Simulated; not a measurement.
# C2H6S2: reading failed and doubtful runs

3 inputs were typed for C2H6S2. Each is run as it stands; the log then has to tell whether the result can be used.

Program: an electronic-structure code, Gaussian basis. Level of theory: the settings change from run to run. These are calculated values, not measurements.

## 1. The geometry

The geometry comes from an earlier relaxation with PBE0-D4/def2-TZVP; it is a stationary point, not always the lowest conformer.

SMILES `SCCS`, 10 atoms, charge 0, spin multiplicity 1.

Atoms are counted from 1 here; the program's logs count them from 0.

Bond lengths: S1–C2 1.819 Å, S1–H5 1.342 Å, C2–C3 1.514 Å, C2–H6 1.092 Å, C2–H7 1.093 Å, C3–S4 1.810 Å, C3–H8 1.092 Å, C3–H9 1.092 Å, S4–H10 1.343 Å. Angles: C2–S1–H5 95.6°, S1–C2–C3 110.7°, S1–C2–H6 108.8°, S1–C2–H7 109.7°, C3–C2–H6 109.1°, C3–C2–H7 110.3°, H6–C2–H7 108.2°, C2–C3–S4 114.4°, C2–C3–H8 110.2°, C2–C3–H9 110.1°, S4–C3–H8 104.4°, S4–C3–H9 109.6°, H8–C3–H9 107.8°, C3–S4–H10 96.6°.

Coordinates:

```xyz
10
charge 0, multiplicity 1
S    -1.3497    0.4334   -1.2867
C    -0.2617    0.6229    0.1585
C     0.3128   -0.7142    0.5756
S     1.2029   -1.5879   -0.7355
H    -2.1457    1.4728   -0.9893
H    -0.8434    1.0361    0.9850
H     0.5429    1.3236   -0.0766
H    -0.4906   -1.3968    0.8611
H     0.9670   -0.5873    1.4409
H     2.1486   -0.6537   -0.9300
```

## 2. Input 1

Input file in.yaml:

```yaml
crystal:
  periodic: [false, false, false]
  atoms:
    - {symbol: S, position_ang: [-2.550604, 0.819048, -2.431507]}
    - {symbol: C, position_ang: [-0.494611, 1.177095, 0.299542]}
    - {symbol: C, position_ang: [0.591144, -1.349611, 1.087640]}
    - {symbol: S, position_ang: [2.273222, -3.000766, -1.389970]}
    - {symbol: H, position_ang: [-4.054761, 2.783101, -1.869497]}
    - {symbol: H, position_ang: [-1.593757, 1.957985, 1.861444]}
    - {symbol: H, position_ang: [1.026000, 2.501283, -0.144820]}
    - {symbol: H, position_ang: [-0.927083, -2.639505, 1.627236]}
    - {symbol: H, position_ang: [1.827418, -1.109879, 2.722923]}
    - {symbol: H, position_ang: [4.060259, -1.235319, -1.757512]}
basis:
  gaussian: {orbitals: def2-mTZVP, nuclear_model: gaussian}
hamiltonian: {xc: {name: PBE}, dispersion: d3bjatm}
scf: {lower_state_search: light}
output: {forces: true}
```

Command:

```sh
> dft run in.yaml --threads 4 --pin off --events-out ev --progress --plain --max-ram 10444MiB
```

Standard output (excerpt; [...] marks lines left out):

```text
Functional definition: PBE
  name "PBE"
  cite "Perdew, Burke & Ernzerhof, Phys. Rev. Lett. 77, 3865 (1996) doi:10.1103/PhysRevLett.77.3865"
  parent pbe
[...]
1084 factors; their error is unknown
[...]
mean field -23799.72113908 eV, -874.6236198308 hartree, gradient 8.3e-6 eV, S^2 0.000000; 8 other end points of the search recorded, 0 dependent functions left out
[...]
reference -23799.72119915 eV, -874.6236220382 hartree; 25, 25 occupied and 75, 75 virtual orbitals, 1084 factors
Total energy: -23799.88388320 eV, -874.6296005668 hartree
Atom 0 at    -2.550604     0.819048    -2.431507 Å, force    -0.819963     1.920443     1.215425 eV/Å
Atom 1 at    -0.494611     1.177095     0.299542 Å, force     0.483098     1.567265     1.059217 eV/Å
Atom 2 at     0.591144    -1.349611     1.087640 Å, force    -0.432910    -0.782438     1.761596 eV/Å
Atom 3 at     2.273222    -3.000766    -1.389970 Å, force     1.162613     2.072227     0.367896 eV/Å
Atom 4 at    -4.054761     2.783101    -1.869497 Å, force     1.385194    -1.821508    -0.492891 eV/Å
Atom 5 at    -1.593757     1.957985     1.861444 Å, force     1.450728    -0.952066    -2.050009 eV/Å
Atom 6 at     1.026000     2.501283    -0.144820 Å, force    -2.037970    -1.694291     0.575431 eV/Å
Atom 7 at    -0.927083    -2.639505     1.627236 Å, force     2.054617     1.665214    -0.686567 eV/Å
Atom 8 at     1.827418    -1.109879     2.722923 Å, force    -1.594677    -0.358002    -2.113633 eV/Å
Atom 9 at     4.060259    -1.235319    -1.757512 Å, force    -1.650731    -1.616845     0.363535 eV/Å
Dipole moment:     0.060426     0.243971     0.227247 e Å
```

Run time: 3.9 s. Hardware: 4 threads of Arm Neoverse V1, shared host.

Diagnosis: It ended without an error, which proves nothing about the input. The coordinates are in bohr but typed as ångström. The shortest distance is 2.06 Å (C2–H6), against 1.09 Å in the relaxed molecule. Its energy is no property of the relaxed molecule. Fix: multiply the coordinates by 0.529177, or take them from the file in ångström.

## 3. Input 2

Input file in.yaml:

```yaml
crystal:
  periodic: [false, false, false]
  atoms:
    - {symbol: S, position_ang: [-2.550604, 0.819048, -2.431507]}
    - {symbol: C, position_ang: [-0.494611, 1.177095, 0.299542]}
    - {symbol: C, position_ang: [0.591144, -1.349611, 1.087640]}
    - {symbol: S, position_ang: [2.273222, -3.000766, -1.389970]}
    - {symbol: H, position_ang: [-4.054761, 2.783101, -1.869497]}
    - {symbol: H, position_ang: [-1.593757, 1.957985, 1.861444]}
    - {symbol: H, position_ang: [1.026000, 2.501283, -0.144820]}
    - {symbol: H, position_ang: [-0.927083, -2.639505, 1.627236]}
    - {symbol: H, position_ang: [1.827418, -1.109879, 2.722923]}
    - {symbol: H, position_ang: [4.060259, -1.235319, -1.757512]}
basis:
  gaussian: {orbitals: STO-3G, final_grid: {core_spheres: 20, valence_spheres: 16, degree: 47}}
hamiltonian: {xc: {name: wB97M-V}}
scf: {lower_state_search: full}
output: {forces: true}
```

Launched as before.

Standard output (excerpt; [...] marks lines left out):

```text
Functional definition: wB97M-V
  name "wB97M-V"
  cite "Mardirossian & Head-Gordon, J. Chem. Phys. 144, 214110 (2016) doi:10.1063/1.4952647"
  cite "Becke, J. Chem. Phys. 107, 8554 (1997) doi:10.1063/1.475007"
  cite "Vydrov & Van Voorhis, J. Chem. Phys. 133, 244103 (2010) doi:10.1063/1.3521275"
  # Of w^i u^j: cxij and so on, Table III.
[...]
  gx(w, u) = 1 - cx + cx01*u + cx10*w
  gss(w, u) = css00 + css04*u^4 + css10*w + css20*w^2 + css43*w^4*u^3
  gos(w, u) = cos00 + cos10*w + (cos20 + cos21*u)*w^2 + (cos60 + cos61*u)*w^6
[...]
      + integral(e_c_pw_mod_opposite_spin*gos(b97_w_opposite, b97_u_opposite)) + vv10(b, c)
379 factors; integrals over basis functions are off by at most 5.0e-5 eV
180 factors; integrals over basis functions are off by at most 1.7e-6 eV
[...]
Atom 0 at    -2.550604     0.819048    -2.431507 Å, force    -1.951674     3.206577     1.499277 eV/Å
Atom 1 at    -0.494611     1.177095     0.299542 Å, force     0.839898     3.867891     2.125110 eV/Å
Atom 2 at     0.591144    -1.349611     1.087640 Å, force    -0.602290    -1.973172     4.052280 eV/Å
Atom 3 at     2.273222    -3.000766    -1.389970 Å, force     2.470247     3.358874    -0.102247 eV/Å
Atom 4 at    -4.054761     2.783101    -1.869497 Å, force     2.491142    -3.241228    -0.914223 eV/Å
Atom 5 at    -1.593757     1.957985     1.861444 Å, force     2.811006    -1.637965    -3.725209 eV/Å
Atom 6 at     1.026000     2.501283    -0.144820 Å, force    -3.739094    -2.993018     1.258054 eV/Å
Atom 7 at    -0.927083    -2.639505     1.627236 Å, force     3.757343     3.059523    -1.045715 eV/Å
Atom 8 at     1.827418    -1.109879     2.722923 Å, force    -3.126845    -0.742737    -3.760333 eV/Å
Atom 9 at     4.060259    -1.235319    -1.757512 Å, force    -2.949733    -2.904744     0.613006 eV/Å
Dipole moment:    -0.019954    -0.139755    -0.200928 e Å
```

Run time: 10 s. Hardware: 4 threads of Arm Neoverse V1, shared host.

What is wrong: It ended without an error, which proves nothing about the input. The coordinates are in bohr but typed as ångström. The shortest distance is 2.06 Å (C2–H6), against 1.09 Å in the relaxed molecule. Its energy is no property of the relaxed molecule. Cure: multiply the coordinates by 0.529177, or take them from the file in ångström.

## 4. Input 3

Input file in.yaml:

```yaml
crystal:
  periodic: [false, false, false]
  atoms:
    - {symbol: S, position_ang: [-1.349721, 0.433421, -1.286697]}
    - {symbol: C, position_ang: [-0.261737, 0.622892, 0.158511]}
    - {symbol: C, position_ang: [0.312820, -0.714183, 0.575554]}
    - {symbol: S, position_ang: [1.202937, -1.587936, -0.735540]}
    - {symbol: H, position_ang: [-2.145686, 1.472753, -0.989295]}
    - {symbol: H, position_ang: [-0.843380, 1.036121, 0.985033]}
    - {symbol: H, position_ang: [0.542935, 1.323622, -0.076635]}
    - {symbol: H, position_ang: [-0.490591, -1.396765, 0.861096]}
    - {symbol: H, position_ang: [0.967027, -0.587322, 1.440908]}
    - {symbol: H, position_ang: [2.148595, -0.653702, -0.930035]}
basis:
  gaussian: {orbitals: cc-pVTZ, nuclear_model: gaussian}
total_charge: 1
magnetization: {spin_polarized: true, initial_magnetization: 1}
hamiltonian: {xc: {name: B2PLYP}, dispersion: rvv10}
scf: {lower_state_search: light}
output: {forces: true}
```

Same command.

Standard output:

```text
Error: invalid value for `hamiltonian.dispersion`: this functional's text states its nonlocal part
```

It took 0.05 s on 4 threads of Arm Neoverse V1, shared host.

**Diagnosis.** The program refused the input. The dispersion term doesn't go with the functional. It also asks for charge 1 and multiplicity 2, another species or state than the molecule above. Fix: leave the dispersion key out, or pick one that has parameters for this functional.

## 5. Summary

```csv
input,level,ended,cause,time
1,PBE/def2-mTZVP,converged,the coordinates are in bohr but typed as ångström,3.9 s
2,wB97M-V/STO-3G,converged,the coordinates are in bohr but typed as ångström,10 s
3,B2PLYP/cc-pVTZ,refused,the dispersion term doesn't go with the functional,0.05 s
```

**Reading.** 2 converged, 1 refused. A refusal costs no computing time. The dangerous case is the input that converges on a wrong geometry, charge, spin, basis or grid: often only a look at the input shows it.
